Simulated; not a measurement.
**Question.** MoSe$_{2}$ in space group P6_3/mmc (No. 194; Mo on 2c, Se on 4f) is relaxed with r²SCAN in a plane-wave PAW code. What lattice parameters of the conventional cell result?

**Answer.** a = 3.320 Å, c = 13.639 Å.

**Question.** Give the free coordinates with the occupied sites.

**Answer.** In one choice of origin and axes:

```json
[
 {"atom": "Mo", "site": "2c", "symmetry": "-6m2", "x": "0.3333", "y": "0.6667", "z": "0.2500"},
 {"atom": "Se", "site": "4f", "symmetry": "3m.", "x": "0.6667", "y": "0.3333", "z": "0.1288"}
]
```

**Question.** Is it a metal or does it have a gap at this level?

**Answer.** A gap of 1.19 eV, indirect.

Measured, for comparison: gap (eV) 1.09 [bulk 2H; room temperature; as given in Carlos M. O. Bastos, Rafael Besse, Juarez L. F. Da Silva et al., Physical Review Materials (2019), arXiv:1903.08112] against 1.19 (no spin–orbit coupling); a (Å) 3.289 [room temperature; 300 K; as given in arXiv:1605.07067] against 3.320; c (Å) 12.927 [room temperature; 300 K; as given in arXiv:1605.07067] against 13.639. The calculation is for a static lattice.

The cell was relaxed with r²SCAN under the symmetry of its start. The run is not spin-polarised. A crystal of weakly bound layers computed without a dispersion correction: the cell and the soft elastic constants depend strongly on that. Scalar-relativistic: spin–orbit coupling is off unless named, which matters more the heavier the elements.

Potentials: the earlier of the program's two PAW sets. The files were generated under PBE; for other functionals the program regenerates the frozen cores, and for LDA and PBEsol the local potential too.
